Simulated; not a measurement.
**CH₃+ (triplet): correlated methods under varied settings at distance C1–H3 = 0.982 Å**

Aim: run CH₃+ (triplet) at one geometry under a spread of methods and options, and see what each costs and gives.

Computed with an electronic-structure code, Gaussian basis. Level: the settings change from run to run.

14 further runs of the same task are left out: 11 that didn't finish, 3 set aside as unsound or not needed.

### Step 1. What is computed

The geometry derives from a PBE0/def2-TZVP stationary point (not a proven minimum). One bond is set to the value named and the two fragments are kept rigid.

4 atoms, charge 1, spin multiplicity 3.

Atoms are counted from 1 here; the program's logs count them from 0.

Bond lengths: C1–H2 1.170 Å, C1–H3 0.982 Å, C1–H4 1.170 Å. Angles: H2–C1–H3 144.3°, H2–C1–H4 71.5°, H3–C1–H4 144.3°.

### Step 2. BCCD/cc-pVDZ

File in.yaml:

```yaml
crystal:
  periodic: [false, false, false]
  atoms:
    - {symbol: C, position_ang: [0.000000, 0.000000, 0.061549]}
    - {symbol: H, position_ang: [0.000000, 0.683459, -0.888486]}
    - {symbol: H, position_ang: [0.000000, 0.000000, 1.043549]}
    - {symbol: H, position_ang: [0.000000, -0.683459, -0.888486]}
basis:
  gaussian: {orbitals: cc-pVDZ}
total_charge: 1
magnetization: {spin_polarized: true, initial_magnetization: 2}
hamiltonian: {xc: {name: PBE}}
correlation: {method: bccd, electrons: outside_noble_gas}
output: {forces: true}
```

Launch:

```bash
> dft run in.yaml --threads 1 --pin off --events-out ev --progress --plain --max-ram 2393MiB
```

The program printed, shortened:

```text
Functional definition: PBE
  name "PBE"
  cite "Perdew, Burke & Ernzerhof, Phys. Rev. Lett. 77, 3865 (1996) doi:10.1103/PhysRevLett.77.3865"
  parent pbe
[...]
260 factors; integrals over basis functions are off by at most 1.7e-3 eV
[...]
mean field -1068.63296661 eV, -39.2715371776 hartree, gradient 7.3e-6 eV, S^2 2.005380; 0 other end points of the search recorded, 0 dependent functions left out
1 core orbitals not correlated: weight in the atoms' cores, before any rotation towards them, 1.000 or more for the frozen orbitals, at most 0.000 for the correlated occupied ones
reference -1063.71001355 eV, -39.0906219893 hartree; 4, 2 occupied and 24, 26 virtual orbitals, 260 factors
second order -2.68751074 eV of doubles, -0.07445976 eV of singles
cycle   1  -3.17637204 eV  change   -4.1e-1 eV  update   3.6e-2
[...]
cycle   9  -3.30623948 eV  change    3.4e-7 eV  update   2.0e-6
[...]
Total energy: -1067.01625303 eV, -39.2121240492 hartree
Atom 0 at     0.000000     0.000000     0.061549 Å, force    -0.000000    -0.000000    -5.777373 eV/Å
Atom 1 at     0.000000     0.683459    -0.888486 Å, force    -0.000000     0.084998    -0.062408 eV/Å
Atom 2 at     0.000000     0.000000     1.043549 Å, force     0.000000     0.000000     5.902189 eV/Å
Atom 3 at     0.000000    -0.683459    -0.888486 Å, force     0.000000    -0.084998    -0.062408 eV/Å
Dipole moment:    -0.000000    -0.000000    -0.326437 e Å
```

Run time: 1.1 s. Hardware: 1 thread of Intel Xeon Platinum 8488C, shared host.

From the report: ⟨S²⟩ of the determinant 2.005 (pure triplet: 2.00); correlation -3.3062 eV; largest double amplitude 0.04.

### Step 3. CASSCF(2,3)/cc-pVDZ

Changes to in.yaml since step 2:

```diff
@@ -10,5 +10,3 @@
 total_charge: 1
-magnetization: {spin_polarized: true, initial_magnetization: 2}
-hamiltonian: {xc: {name: PBE}}
-correlation: {method: bccd, electrons: outside_noble_gas}
-output: {forces: true}
+magnetization: {spin_polarized: false, initial_magnetization: 2}
+correlation: {active_space: {window: {electrons: 2, orbitals: 3}, states: [{multiplicity: 3, weights: [1, 1]}]}}
```

Launched as before.

The program printed:

```text
Functional definition: HF
  name "HF"
  cite "Fock, Z. Phys. 61, 126 (1930) doi:10.1007/BF01340294"
  parent pbe
  exchange = exact_x
  correlation = 0
508 factors; integrals over basis functions are off by at most 2.0e-7 eV
mean field evaluation 1: about -1062.9030 eV, gradient 1.5e1 eV
mean field evaluation 2: about -1062.9031 eV, gradient 1.5e1 eV
mean field evaluation 4: about -1063.6574 eV, gradient 9.1e-1 eV
mean field evaluation 8: about -1063.6610 eV, gradient 8.3e-5 eV
mean field -1063.66102266 eV, -39.0888216072 hartree, gradient 6.5e-7 eV, S^2 2.000000; 0 other end points of the search recorded, 0 dependent functions left out
reference -1063.66102266 eV, -39.0888216072 hartree; 5, 3 occupied and 24, 26 virtual orbitals, 508 factors
state -1063.43193882 eV, -39.0804029315 hartree
state -1055.71838699 eV, -38.7969351304 hartree
Total energy: -1059.57516291 eV, -38.9386690309 hartree
```

Wall time 0.27 s (1 thread of Intel Xeon Platinum 8488C, shared host).

From the report: 9 determinants; active occupations (of the averaged states) 1.00, 0.50, 0.50.

### Step 4. BCCD on ROHF/def2-mTZVP

Changes to in.yaml since step 3:

```diff
@@ -8,5 +8,6 @@
 basis:
-  gaussian: {orbitals: cc-pVDZ}
+  gaussian: {orbitals: def2-mTZVP}
 total_charge: 1
 magnetization: {spin_polarized: false, initial_magnetization: 2}
-correlation: {active_space: {window: {electrons: 2, orbitals: 3}, states: [{multiplicity: 3, weights: [1, 1]}]}}
+correlation: {method: bccd, electrons: all}
+output: {forces: true}
```

Launched as before.

The program printed, shortened:

```text
Functional definition: HF
  name "HF"
  cite "Fock, Z. Phys. 61, 126 (1930) doi:10.1007/BF01340294"
  parent pbe
[...]
284 factors; integrals over basis functions are off by at most 1.2e-3 eV
[...]
mean field -1063.66242629 eV, -39.0888731899 hartree, gradient 1.5e-6 eV, S^2 2.000000; 0 other end points of the search recorded, 0 dependent functions left out
reference -1063.66242629 eV, -39.0888731899 hartree; 5, 3 occupied and 23, 25 virtual orbitals, 284 factors
second order -2.95176921 eV of doubles, -0.09382328 eV of singles
cycle   1  -3.46741962 eV  change   -4.2e-1 eV  update   4.0e-2
[...]
cycle   9  -3.59809184 eV  change   -2.3e-6 eV  update   1.6e-6
[...]
Total energy: -1067.26051813 eV, -39.2211006260 hartree
Atom 0 at     0.000000     0.000000     0.061549 Å, force     0.000000    -0.000000    -5.329461 eV/Å
Atom 1 at     0.000000     0.683459    -0.888486 Å, force     0.000000     0.235965     0.255474 eV/Å
Atom 2 at     0.000000     0.000000     1.043549 Å, force     0.000000     0.000000     4.818513 eV/Å
Atom 3 at     0.000000    -0.683459    -0.888486 Å, force    -0.000000    -0.235965     0.255474 eV/Å
Dipole moment:    -0.000000    -0.000000    -0.338483 e Å
```

It took 0.84 s on 1 thread of Intel Xeon Platinum 8488C, shared host.

From the report: correlation -3.5981 eV; largest double amplitude 0.03.

### Step 5. CASSCF(4,3)/cc-pVDZ

Changes to in.yaml since step 4:

```diff
@@ -8,6 +8,6 @@
 basis:
-  gaussian: {orbitals: def2-mTZVP}
+  gaussian: {orbitals: cc-pVDZ}
 total_charge: 1
 magnetization: {spin_polarized: false, initial_magnetization: 2}
-correlation: {method: bccd, electrons: all}
+correlation: {active_space: {window: {electrons: 4, orbitals: 3}, states: [{multiplicity: 3, weights: [0.5, 1, 1]}]}}
 output: {forces: true}
```

Launched as before.

The program printed, shortened:

```text
Functional definition: HF
  name "HF"
  cite "Fock, Z. Phys. 61, 126 (1930) doi:10.1007/BF01340294"
  parent pbe
[...]
508 factors; integrals over basis functions are off by at most 2.0e-7 eV
[...]
mean field -1063.66102266 eV, -39.0888216072 hartree, gradient 6.5e-7 eV, S^2 2.000000; 0 other end points of the search recorded, 0 dependent functions left out
reference -1063.66102266 eV, -39.0888216072 hartree; 5, 3 occupied and 24, 26 virtual orbitals, 508 factors
state -1063.42141248 eV, -39.0800160958 hartree
state -1057.84890255 eV, -38.8752301329 hartree
state -1053.92762736 eV, -38.7311259275 hartree
[...]
Total energy: -1057.39489446 eV, -38.8585456433 hartree
Atom 0 at     0.000000     0.000000     0.061549 Å, force    -0.000000     0.000000   -13.598571 eV/Å
Atom 1 at     0.000000     0.683459    -0.888486 Å, force    -0.000000     2.842098     1.793431 eV/Å
Atom 2 at     0.000000     0.000000     1.043549 Å, force    -0.000000     0.000000    10.011709 eV/Å
Atom 3 at     0.000000    -0.683459    -0.888486 Å, force     0.000000    -2.842098     1.793431 eV/Å
Dipole moment:     0.000000     0.000000    -0.139185 e Å
```

It took 0.27 s on 1 thread of Intel Xeon Platinum 8488C, shared host.

From the report: 9 determinants; active occupations (of the averaged states) 1.40, 1.40, 1.20.

### Step 6. HF/def2-SVPD

Changes to in.yaml since step 5:

```diff
@@ -8,6 +8,7 @@
 basis:
-  gaussian: {orbitals: cc-pVDZ}
+  gaussian: {orbitals: def2-SVPD}
 total_charge: 1
 magnetization: {spin_polarized: false, initial_magnetization: 2}
-correlation: {active_space: {window: {electrons: 4, orbitals: 3}, states: [{multiplicity: 3, weights: [0.5, 1, 1]}]}}
-output: {forces: true}
+hamiltonian: {xc: hf}
+accuracy: high
+output: {forces: true, orbitals: {seedname: orbitals}}
```

The command is unchanged.

The program printed, shortened:

```text
Functional definition: HF
  name "HF"
  cite "Fock, Z. Phys. 61, 126 (1930) doi:10.1007/BF01340294"
  parent pbe
[...]
834 factors; integrals over basis functions are off by at most 3.2e-9 eV
[...]
mean field -1062.79963697 eV, -39.0571662672 hartree, gradient 5.2e-9 eV, S^2 2.000000; 0 other end points of the search recorded, 0 dependent functions left out
[...]
reference -1062.79963697 eV, -39.0571662672 hartree; 5, 3 occupied and 39, 41 virtual orbitals, 834 factors
Total energy: -1062.79963697 eV, -39.0571662672 hartree
Atom 0 at     0.000000     0.000000     0.061549 Å, force     0.000000    -0.000000    -5.599644 eV/Å
Atom 1 at     0.000000     0.683459    -0.888486 Å, force    -0.000000    -0.069893     0.225618 eV/Å
Atom 2 at     0.000000     0.000000     1.043549 Å, force    -0.000000     0.000000     5.148409 eV/Å
Atom 3 at     0.000000    -0.683459    -0.888486 Å, force    -0.000000     0.069893     0.225618 eV/Å
Dipole moment:     0.000000     0.000000    -0.318060 e Å
```

It took 0.42 s on 1 thread of Intel Xeon Platinum 8488C, shared host.

### Step 7. MRCISD+Q(relaxed)(6,4)/cc-pVDZ

Changes to in.yaml since step 6:

```diff
@@ -8,7 +8,5 @@
 basis:
-  gaussian: {orbitals: def2-SVPD}
+  gaussian: {orbitals: cc-pVDZ}
 total_charge: 1
 magnetization: {spin_polarized: false, initial_magnetization: 2}
-hamiltonian: {xc: hf}
-accuracy: high
-output: {forces: true, orbitals: {seedname: orbitals}}
+correlation: {method: fic_mrcisd_q_relaxed, electrons: all, active_space: {window: {electrons: 6, orbitals: 4}, states: [{multiplicity: 3, weights: [0.5, 1, 0.5]}], root: 1}}
```

Launched as before.

The program printed, shortened:

```text
Functional definition: HF
  name "HF"
  cite "Fock, Z. Phys. 61, 126 (1930) doi:10.1007/BF01340294"
  parent pbe
[...]
508 factors; integrals over basis functions are off by at most 2.0e-7 eV
[...]
mean field -1063.66102266 eV, -39.0888216072 hartree, gradient 6.5e-7 eV, S^2 2.000000; 0 other end points of the search recorded, 0 dependent functions left out
reference -1063.66102266 eV, -39.0888216072 hartree; 5, 3 occupied and 24, 26 virtual orbitals, 508 factors
state -1063.44948154 eV, -39.0810476148 hartree
state -1057.87790756 eV, -38.8762960475 hartree
state -1053.89232458 eV, -38.7298285744 hartree
contracted CI cycle   1: correlation 0.00000000 eV, 0.0000000000 hartree, residual 1.69e1 eV
contracted CI cycle   2: correlation -3.43999915 eV, -0.1264176371 hartree, residual 2.84e0 eV
contracted CI cycle   3: correlation -3.53652077 eV, -0.1299647413 hartree, residual 6.50e-1 eV
[...]
contracted CI cycle   4: correlation -3.67417661 eV, -0.1350235001 hartree, residual 2.51e-1 eV
contracted CI cycle   5: correlation -3.67569523 eV, -0.1350793081 hartree, residual 9.95e-2 eV
contracted CI cycle   6: correlation -3.67592179 eV, -0.1350876341 hartree, residual 4.27e-2 eV
contracted CI cycle   7: correlation -3.67599114 eV, -0.1350901826 hartree, residual 4.05e-2 eV
contracted CI cycle   8: correlation -3.67603634 eV, -0.1350918438 hartree, residual 2.98e-2 eV
contracted CI cycle   9: correlation -3.67604669 eV, -0.1350922242 hartree, residual 9.42e-3 eV
contracted CI cycle  10: correlation -3.67604755 eV, -0.1350922557 hartree, residual 3.16e-3 eV
contracted CI cycle  11: correlation -3.67604764 eV, -0.1350922592 hartree, residual 1.17e-3 eV
contracted CI cycle  12: correlation -3.67604766 eV, -0.1350922597 hartree, residual 3.88e-4 eV
state -1053.89232458 eV, -38.7298285744 hartree; corrected -1057.82868178 eV, -38.8744870335 hartree
Total energy: -1061.95573486 eV, -39.0261534368 hartree
```

Run time: 0.72 s. Hardware: 1 thread of Intel Xeon Platinum 8488C, shared host.


### Step 8. CCSDT on UHF/cc-pVDZ

File in.yaml:

```yaml
crystal:
  periodic: [false, false, false]
  atoms:
    - {symbol: C, position_ang: [0.000000, 0.000000, 0.061549]}
    - {symbol: H, position_ang: [0.000000, 0.683459, -0.888486]}
    - {symbol: H, position_ang: [0.000000, 0.000000, 1.043549]}
    - {symbol: H, position_ang: [0.000000, -0.683459, -0.888486]}
basis:
  gaussian: {orbitals: cc-pVDZ}
total_charge: 1
magnetization: {spin_polarized: true, initial_magnetization: 2}
correlation: {method: ccsdt, electrons: outside_noble_gas}
scf: {omitted_lower_state_checks: [cluster_reference]}
```

The command is unchanged.

The program printed, shortened:

```text
Functional definition: HF
  name "HF"
  cite "Fock, Z. Phys. 61, 126 (1930) doi:10.1007/BF01340294"
  parent pbe
[...]
508 factors; integrals over basis functions are off by at most 2.0e-7 eV
[...]
mean field -1063.83474678 eV, -39.0952058510 hartree, gradient 1.7e-6 eV, S^2 2.014676; 0 other end points of the search recorded, 0 dependent functions left out
1 core orbitals not correlated: weight in the atoms' cores, before any rotation towards them, 1.000 or more for the frozen orbitals, at most 0.000 for the correlated occupied ones
reference -1063.83474678 eV, -39.0952058510 hartree; 4, 2 occupied and 24, 26 virtual orbitals, 508 factors
second order -2.62235237 eV of doubles, -0.00000000 eV of singles
cycle   1  -3.05793385 eV  change   -4.4e-1 eV  update   4.2e-2
[...]
cycle  13  -3.27410284 eV  change    4.3e-7 eV  update   1.4e-7
Total energy: -1067.10884962 eV, -39.2155269113 hartree
Checks for a lower state left out: cluster_reference
```

It took 1.1 s on 1 thread of Intel Xeon Platinum 8488C, shared host.

From the report: ⟨S²⟩ of the determinant 2.015 (pure triplet: 2.00); correlation -3.2741 eV; T1 0.008; largest double amplitude 0.04.

### Step 9. CCSDT(Q)/B on ROHF/cc-pVDZ

File in.yaml:

```yaml
crystal:
  periodic: [false, false, false]
  atoms:
    - {symbol: C, position_ang: [0.000000, 0.000000, 0.061549]}
    - {symbol: H, position_ang: [0.000000, 0.683459, -0.888486]}
    - {symbol: H, position_ang: [0.000000, 0.000000, 1.043549]}
    - {symbol: H, position_ang: [0.000000, -0.683459, -0.888486]}
basis:
  gaussian: {orbitals: cc-pVDZ, point_charges: [{charge: -1.00, position_ang: [3.462, -0.049, -0.183]}]}
total_charge: 1
magnetization: {spin_polarized: false, initial_magnetization: 2}
correlation: {method: ccsdt_q_b, electrons: all}
```

Launched as before.

The program printed, shortened:

```text
Functional definition: HF
  name "HF"
  cite "Fock, Z. Phys. 61, 126 (1930) doi:10.1007/BF01340294"
  parent pbe
[...]
508 factors; integrals over basis functions are off by at most 2.0e-7 eV
[...]
mean field -1067.61642493 eV, -39.2341799597 hartree, gradient 2.1e-6 eV, S^2 2.000000; 0 other end points of the search recorded, 0 dependent functions left out
[...]
reference -1067.61642493 eV, -39.2341799597 hartree; 5, 3 occupied and 24, 26 virtual orbitals, 508 factors
second order -2.75516887 eV of doubles, -0.10371749 eV of singles
cycle   1  -3.30207696 eV  change   -4.4e-1 eV  update   4.2e-2
[...]
cycle  12  -3.50919278 eV  change    4.8e-7 eV  update   3.5e-7
perturbative correction -0.00209323 eV, -0.0000769248 hartree
Total energy: -1071.12771094 eV, -39.3632173407 hartree
```

Wall time 3.3 s (1 thread of Intel Xeon Platinum 8488C, shared host).

From the report: correlation -3.5113 eV; T1 0.016; largest double amplitude 0.04.

### Step 10. CASSCF(4,7)/def2-mTZVP

Changes to in.yaml since step 9:

```diff
@@ -8,5 +8,6 @@
 basis:
-  gaussian: {orbitals: cc-pVDZ, point_charges: [{charge: -1.00, position_ang: [3.462, -0.049, -0.183]}]}
+  gaussian: {orbitals: def2-mTZVP, point_charges: [{charge: 1.00, position_ang: [4.315, -0.110, -0.188]}]}
 total_charge: 1
 magnetization: {spin_polarized: false, initial_magnetization: 2}
-correlation: {method: ccsdt_q_b, electrons: all}
+correlation: {active_space: {window: {electrons: 4, orbitals: 7}}}
+scf: {lower_state_search: light}
```

Launched as before.

The program printed, shortened:

```text
Functional definition: HF
  name "HF"
  cite "Fock, Z. Phys. 61, 126 (1930) doi:10.1007/BF01340294"
  parent pbe
[...]
284 factors; integrals over basis functions are off by at most 1.2e-3 eV
[...]
mean field -1060.48183676 eV, -38.9719886805 hartree, gradient 1.0e-6 eV, S^2 2.000000; 0 other end points of the search recorded, 0 dependent functions left out
reference -1060.48183676 eV, -38.9719886805 hartree; 5, 3 occupied and 23, 25 virtual orbitals, 284 factors
state -1061.51725947 eV, -39.0100397631 hartree
[...]
Total energy: -1061.51725947 eV, -39.0100397631 hartree
```

Run time: 1.2 s. Hardware: 1 thread of Intel Xeon Platinum 8488C, shared host.

From the report: 441 determinants; active occupations 1.97, 1.00, 1.00, 0.02, 0.01, 0.01, 0.00.

### Step 11. The runs in one table

Where basis and cores are those of an earlier FCI/cc-pVDZ run (-1067.1097 eV), and the state is the same kind, the miss against it is given.

| level | correlated | functions | energy (eV) | from FCI (meV) | time |
| --- | --- | --- | --- | --- | --- |
| BCCD/cc-pVDZ (on PBE orbitals) | outside noble gas | 29 | -1067.0163 | 93.4 | 1.1 s |
| CASSCF(2,3)/cc-pVDZ (mean of several states) |  | 29 | -1059.5752 |  | 0.27 s |
| BCCD on ROHF/def2-mTZVP | all | 28 | -1067.2605 |  | 0.84 s |
| CASSCF(4,3)/cc-pVDZ (mean of several states) |  | 29 | -1057.3949 |  | 0.27 s |
| HF/def2-SVPD |  | 44 | -1062.7996 |  | 0.42 s |
| MRCISD+Q(relaxed)(6,4)/cc-pVDZ (excited root 1 of an average) | all | 29 | -1061.9557 |  | 0.72 s |
| CCSDT on UHF/cc-pVDZ | outside noble gas | 29 | -1067.1088 | 0.8 | 1.1 s |
| CCSDT(Q)/B on ROHF/cc-pVDZ (beside a point charge) | all | 29 | -1071.1277 |  | 3.3 s |
| CASSCF(4,7)/def2-mTZVP (beside a point charge) |  | 28 | -1061.5173 |  | 1.2 s |

### Step 12. What came out

| quantity | value |
| --- | --- |
| runs | 9 |
| quickest | CASSCF(2,3)/cc-pVDZ (mean of several states), 0.27 s |
| slowest | CCSDT(Q)/B on ROHF/cc-pVDZ (beside a point charge), 3.3 s |

**Reading.** Total energies in different bases, with other cores or another treatment of relativity can't be set against each other. CCSDT(Q)/B on ROHF/cc-pVDZ (beside a point charge) took 12 times as long as CASSCF(2,3)/cc-pVDZ (mean of several states); the jobs differ in more than the method. Among the correlated runs with a miss given, it spans +1 to +93 meV. Cores frozen from Kohn-Sham orbitals shift the total energy.
